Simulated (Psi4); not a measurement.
# B3LYP/6-31G(d) (Cartesian functions) run of SiH3Cl (chlorosilane), part 2 of 2

Psi4 1.11. The steps go on from the part before.

### Step 3. The distorted shape

clh3si.xyz

```xyz
5
ClH3Si
Si    -0.017442    -1.753530     0.057658
Cl     1.932858    -2.285630     0.418458
H     -0.856342    -2.260430     1.167658
H     -0.440142    -2.357830    -1.226342
H     -0.190800     1.495400    -0.104700
```

run.py

```python
import numpy as np
from ase.calculators.psi4 import Psi4
from ase.io import read

atoms = read('clh3si.xyz')
calc = Psi4(atoms=atoms, method='b3lyp', basis='6-31G*', memory='1600MB', num_threads=1, charge=0, multiplicity=1, label='clh3si')
calc.psi4.set_options({'puream': False, 'e_convergence': 1e-09, 'd_convergence': 1e-08, 'scf_type': 'pk', 'dft_radial_points': 99, 'dft_spherical_points': 590})
atoms.calc = calc

forces = atoms.get_forces()
print(f'energy: {atoms.get_potential_energy():.6f} eV')
print('forces / eV A^-1')
print(np.round(forces, 5))
```

Launch:

```console
$ python run.py
```

clh3si.dat:

```text
gradient() will perform analytic gradient computation.

   => Loading Basis Set <=

    Name: 6-31G*
    Role: ORBITAL
    Keyword: BASIS

         ---------------------------------------------------------
                                   SCF
                              RKS Reference
                        1 Threads,   1525 MiB Core
         ---------------------------------------------------------

  ==> Geometry <==

    Molecular point group: c1
    Full point group: C1

    Geometry (in Angstrom), charge = 0, multiplicity = 1:

       Center              X                  Y                   Z               Mass
    ------------   -----------------  -----------------  -----------------  -----------------
         SI          -1.011889060865     0.249396008447    -0.186113548854    27.976926534650
         CL           0.938410939135    -0.282703991553     0.174686451146    34.968852682000
         H           -1.850789060865    -0.257503991553     0.923886451146     1.007825032230
         H           -1.434589060865    -0.354903991553    -1.470113548854     1.007825032230
         H           -1.185247060865     3.498326008447    -0.348471548854     1.007825032230

  Running in c1 symmetry.

  Rotational constants: A =      1.27199  B =      0.21511  C =      0.19679 [cm^-1]
  Rotational constants: A =  38133.44814  B =   6448.69116  C =   5899.69265 [MHz]
  Nuclear repulsion =   82.380996144496038

  Charge       = 0
  Multiplicity = 1
  Electrons    = 34
  Nalpha       = 17
  Nbeta        = 17

  ==> Algorithm <==

  SCF Algorithm Type is PK.
  DIIS enabled.
  MOM disabled.
  Fractional occupation disabled.
  Guess Type is SAD.
  Energy threshold   = 1.00e-09
  Density threshold  = 1.00e-08
  Integral threshold = 1.00e-12

  ==> Primary Basis <==

  Basis Set: 6-31G*
    Blend: 6-31G*
    Number of shells: 22
    Number of basis functions: 44
    Number of Cartesian functions: 44
    Spherical Harmonics?: false
    Max angular momentum: 2

  ==> DFT Potential <==

   => LibXC <=

    Version 7.1.2

   => Composite Functional: B3LYP <=

    B3LYP Hyb-GGA Exchange-Correlation Functional

    Deriv               =              1
    GGA                 =           TRUE
    Meta                =          FALSE

    Exchange Hybrid     =           TRUE
    MP2 Hybrid          =          FALSE

   => Exchange Functionals <=

    0.0800   Slater exchange
    0.7200         Becke 88

   => Exact (HF) Exchange <=

    0.2000               HF

   => Correlation Functionals <=

    0.1900   Vosko, Wilk & Nusair (VWN5_RPA)
    0.8100   Lee, Yang & Parr

   => LibXC Density Thresholds  <==

    XC_HYB_GGA_XC_B3LYP:  1.00E-15

   => Molecular Quadrature <=

    Radial Scheme          =       TREUTLER
    Pruning Scheme         =           NONE
    Nuclear Scheme         =       TREUTLER

    Blocking Scheme        =         OCTREE
    BS radius alpha        =              1
    Pruning alpha          =              1
    Radial Points          =             99
    Spherical Points       =            590
    Total Points           =         279248
    Total Blocks           =           2053
    Max Points             =            256
    Max Functions          =             43
    Weights Tolerance      =       1.00E-15

  ==> Integral Setup <==

  Using in-core PK algorithm.
   Calculation information:
      Number of atoms:                   5
      Number of AO shells:              22
      Number of primitives:             66
      Number of atomic orbitals:        44
      Number of basis functions:        44

      Integral cutoff                 1.00e-12
      Number of threads:                 1

  Performing in-core PK
  Using 981090 doubles for integral storage.
  We computed 30033 shell quartets total.
  Whereas there are 32131 unique shell quartets.

  ==> DiskJK: Disk-Based J/K Matrices <==

    J tasked:                  Yes
    K tasked:                  Yes
    wK tasked:                  No
    Memory [MiB]:              858
    Schwarz Cutoff:          1E-12

  Cached 100.0% of DFT collocation blocks in 0.279 [GiB].

  Minimum eigenvalue in the overlap matrix is 9.5858104285E-03.
  Reciprocal condition number of the overlap matrix is 1.9264428488E-03.
    Using symmetric orthogonalization.

  ==> Pre-Iterations <==

  SCF Guess: Superposition of Atomic Densities via on-the-fly atomic UHF (no occupation information).

   -------------------------
    Irrep   Nso     Nmo
   -------------------------
     A         44      44
   -------------------------
    Total      44      44
   -------------------------

  ==> Iterations <==

                        Total Energy        Delta E     RMS |[F,P]|

   @RKS iter SAD:  -751.08597047600097   -7.51086e+02   0.00000e+00
   @RKS iter   1:  -751.28403742818819   -1.98067e-01   6.44012e-03 ADIIS/DIIS
   @RKS iter   2:  -751.12949534053701    1.54542e-01   8.87570e-03 ADIIS/DIIS
   @RKS iter   3:  -751.33686133943161   -2.07366e-01   2.98767e-03 ADIIS/DIIS
   @RKS iter   4:  -751.35244328149543   -1.55819e-02   2.22498e-03 ADIIS/DIIS
   @RKS iter   5:  -751.36660078026966   -1.41575e-02   5.27348e-04 ADIIS/DIIS
   @RKS iter   6:  -751.36724693304791   -6.46153e-04   2.17005e-04 ADIIS/DIIS
   @RKS iter   7:  -751.36733573921367   -8.88062e-05   1.15953e-04 ADIIS/DIIS
   @RKS iter   8:  -751.36737645052733   -4.07113e-05   1.78648e-05 DIIS
   @RKS iter   9:  -751.36737737589658   -9.25369e-07   3.04172e-06 DIIS
   @RKS iter  10:  -751.36737740123090   -2.53343e-08   8.76680e-07 DIIS
   @RKS iter  11:  -751.36737740345779   -2.22690e-09   1.58765e-07 DIIS
   @RKS iter  12:  -751.36737740353271   -7.49196e-11   2.67826e-09 DIIS
  Energy and wave function converged.

  ==> Post-Iterations <==

   Electrons on quadrature grid:
      Ntotal   =   33.9999999376 ; deviation = -6.239e-08

    Orbital Energies [Eh]
    ---------------------

    Doubly Occupied:

       1A   -101.565370     2A    -66.219329     3A     -9.484125
       4A     -7.245551     5A     -7.239607     6A     -7.238747
       7A     -5.364504     8A     -3.725006     9A     -3.723071
      10A     -3.720576    11A     -0.853890    12A     -0.559944
      13A     -0.417847    14A     -0.411492    15A     -0.364456
      16A     -0.339760    17A     -0.238163

    Virtual:

      18A     -0.148807    19A     -0.020395    20A      0.051313
      21A      0.065172    22A      0.144755    23A      0.195766
      24A      0.202486    25A      0.252206    26A      0.373675
      27A      0.441992    28A      0.443529    29A      0.513441
      30A      0.522468    31A      0.539040    32A      0.618242
      33A      0.635128    34A      0.669060    35A      0.840877
      36A      0.842368    37A      0.844628    38A      0.917311
      39A      0.918423    40A      0.982744    41A      1.106457
      42A      1.260963    43A      2.840712    44A      4.225854

    Final Occupation by Irrep:
              A
    DOCC [    17 ]
    NA   [    17 ]
    NB   [    17 ]

  @RKS Final Energy:  -751.36737740353271

   => Energetics <=

    Nuclear Repulsion Energy =             82.3809961444960379
    One-Electron Energy =               -1201.3301428925838081
    Two-Electron Energy =                 407.9759663475747971
    DFT Exchange-Correlation Energy =     -40.3941970030198618
    Empirical Dispersion Energy =           0.0000000000000000
    VV10 Nonlocal Energy =                  0.0000000000000000
    Total Energy =                       -751.3673774035328279

Computation Completed

Properties will be evaluated at   0.000000,   0.000000,   0.000000 [a0]

Properties computed using the SCF density matrix

 Multipole Moments:

 ------------------------------------------------------------------------------------
     Multipole            Electronic (a.u.)      Nuclear  (a.u.)        Total (a.u.)
 ------------------------------------------------------------------------------------

 L = 1.  Multiply by 2.5417464519 to convert [e a0] to [Debye]
 Dipole X            :          4.6383682           -5.0721876           -0.4338194
 Dipole Y            :         -3.6740643            2.9696938           -0.7043704
 Dipole Z            :          0.9558818           -1.0027239           -0.0468421
 Magnitude           :                                                    0.8285718

 ------------------------------------------------------------------------------------

	total time  =          8 seconds =       0.13 minutes

         ------------------------------------------------------------
                                   SCF GRAD
         ------------------------------------------------------------

  ==> Geometry <==

    Molecular point group: c1
    Full point group: C1

    Geometry (in Angstrom), charge = 0, multiplicity = 1:

       Center              X                  Y                   Z               Mass
    ------------   -----------------  -----------------  -----------------  -----------------
         SI          -1.011889060865     0.249396008447    -0.186113548854    27.976926534650
         CL           0.938410939135    -0.282703991553     0.174686451146    34.968852682000
         H           -1.850789060865    -0.257503991553     0.923886451146     1.007825032230
         H           -1.434589060865    -0.354903991553    -1.470113548854     1.007825032230
         H           -1.185247060865     3.498326008447    -0.348471548854     1.007825032230

  Nuclear repulsion =   82.380996144496038

  ==> Basis Set <==

  Basis Set: 6-31G*
    Blend: 6-31G*
    Number of shells: 22
    Number of basis functions: 44
    Number of Cartesian functions: 44
    Spherical Harmonics?: false
    Max angular momentum: 2

  ==> DirectJKGrad: Integral-Direct SCF Gradients <==

    Gradient:                    1
    J tasked:                  Yes
    K tasked:                  Yes
    wK tasked:                  No
    Integrals threads:           1
    Schwarz Cutoff:          1E-12

  ==> DFT Potential <==

   => LibXC <=

    Version 7.1.2

   => Composite Functional: B3LYP <=

    B3LYP Hyb-GGA Exchange-Correlation Functional

    Deriv               =              1
    GGA                 =           TRUE
    Meta                =          FALSE

    Exchange Hybrid     =           TRUE
    MP2 Hybrid          =          FALSE

   => Exchange Functionals <=

    0.0800   Slater exchange
    0.7200         Becke 88

   => Exact (HF) Exchange <=

    0.2000               HF

   => Correlation Functionals <=

    0.1900   Vosko, Wilk & Nusair (VWN5_RPA)
    0.8100   Lee, Yang & Parr

   => LibXC Density Thresholds  <==

    XC_HYB_GGA_XC_B3LYP:  1.00E-15

   => Molecular Quadrature <=

    Radial Scheme          =       TREUTLER
    Pruning Scheme         =           NONE
    Nuclear Scheme         =       TREUTLER

    Blocking Scheme        =         OCTREE
    BS radius alpha        =              1
    Pruning alpha          =              1
    Radial Points          =             99
    Spherical Points       =            590
    Total Points           =         279248
    Total Blocks           =           2053
    Max Points             =            256
    Max Functions          =             43
    Weights Tolerance      =       1.00E-15

  -Total Gradient:
     Atom            X                  Y                   Z
    ------   -----------------  -----------------  -----------------
       1        0.002158807904    -0.021953045524     0.001234306190
       2       -0.002956643331    -0.001245112398    -0.000460567149
       3        0.001385532816    -0.003825261432    -0.002213326044
       4        0.000512396486    -0.003603759825     0.002877071308
       5       -0.001099226008     0.030630742291    -0.001437479161

	total time  =          3 seconds =       0.05 minutes
```

The script printed:

```text
energy: -20445.747753 eV
forces / eV A^-1
[[-0.11101  1.12887 -0.06347]
 [ 0.15204  0.06403  0.02368]
 [-0.07125  0.1967   0.11381]
 [-0.02635  0.18531 -0.14794]
 [ 0.05652 -1.5751   0.07392]]
```

Wall time 13 s (1 thread of Intel Xeon Platinum 8259CL at 2.50GHz (Skylake/Cascade Lake), shared host); peak memory 0.53 GiB.

### Step 4. Results

The summary covers parts 1 to 2.

At B3LYP/6-31G* (Cartesian functions):

```
                                                          quantity          value
                                         first shape: total energy  -751.53084 Eh
                                        first shape: dipole moment         1.68 D
                                          first shape: HOMO energy       -8.66 eV
                                          first shape: LUMO energy       -0.25 eV
                                        first shape: HOMO–LUMO gap        8.42 eV
                             first shape: largest force on an atom     0.480 eV/Å
                                     distorted shape: total energy  -751.36738 Eh
                                    distorted shape: dipole moment         2.11 D
                                      distorted shape: HOMO energy       -6.48 eV
                                      distorted shape: LUMO energy       -4.05 eV
                                    distorted shape: HOMO–LUMO gap        2.43 eV
                         distorted shape: largest force on an atom     1.578 eV/Å
energy change with the Si1–H5 bond stretched from 1.481 to 3.258 Å       4.448 eV
```

**Reading.** One bond (distorted shape) is far stretched, which a spin-restricted single reference describes badly; a broken-symmetry solution may lie lower. With the Si1–H5 bond stretched from 1.481 to 3.258 Å the energy rises by 4.45 eV (103 kcal/mol). The first shape isn't relaxed at this level, so the change isn't measured from a minimum. A restricted reference can't describe the breaking bond well at this length. The largest force (first shape) is 0.48 eV/Å: the shape isn't a stationary point for this species at this level. The measured dipole moment is 1.31 D (NIST CCCBDB); the computed value is 0.37 D (28 %) too high.
